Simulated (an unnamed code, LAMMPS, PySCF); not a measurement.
## Rock-salt MgO: properties by level of theory

Reference values: lattice constant a 4.189 Å (measured, static lattice: zero-point anharmonic expansion removed; as tabulated in Mejia-Rodriguez and Trickey (2018), arXiv:1807.09216); bulk modulus 170 GPa (measured, 0 K value with the zero-point phonon effect removed; as tabulated in Mejia-Rodriguez and Trickey (2018), arXiv:1807.09216).

| level (code) | lattice parameter a (Å) | bulk modulus (GPa) |
|---|---|---|
| ionic model lewis1985b (shell model, LAMMPS) | 4.210 | 210 |
| ionic model lewis1985c (shell model, LAMMPS) | 4.198 | 241 |
| ionic model pedone2006 (rigid ions, LAMMPS) | 4.240 | 168 |
| PBEsol (unnamed code) | … | … |
| MP2 (PySCF) | 4.247 | 152 |

Problem. Some entries are withheld; supply them.

Solution. 
- PBEsol (unnamed code), lattice parameter a (Å): 4.215
- PBEsol (unnamed code), bulk modulus (GPa): 157

Differences from the reference values (errors of the level alone only where the reference is corrected to a static lattice):

```json
[
 {"level": "ionic model lewis1985b", "lattice constant a (%)": "+0.50", "bulk modulus (%)": "+24"},
 {"level": "ionic model lewis1985c", "lattice constant a (%)": "+0.21", "bulk modulus (%)": "+42"},
 {"level": "ionic model pedone2006", "lattice constant a (%)": "+1.22", "bulk modulus (%)": "-1.2"},
 {"level": "PBEsol", "lattice constant a (%)": "+0.62", "bulk modulus (%)": "-7.6"},
 {"level": "MP2", "lattice constant a (%)": "+1.38", "bulk modulus (%)": "-10.6"}
]
```

Nearest: lattice constant a, ionic model lewis1985c; bulk modulus, ionic model pedone2006.

Empirical potentials (ionic model lewis1985b, ionic model lewis1985c, ionic model pedone2006) are fitted to chosen data: where that held the value shown, agreement is built in, and what lay outside the fit can be far off.

The unnamed code's density-functional and Hartree–Fock values are scalar-relativistic unless marked +SOC, with PAW data made under PBE.

Differences are worked out from the printed values.

Static lattice: no zero-point or thermal effects.
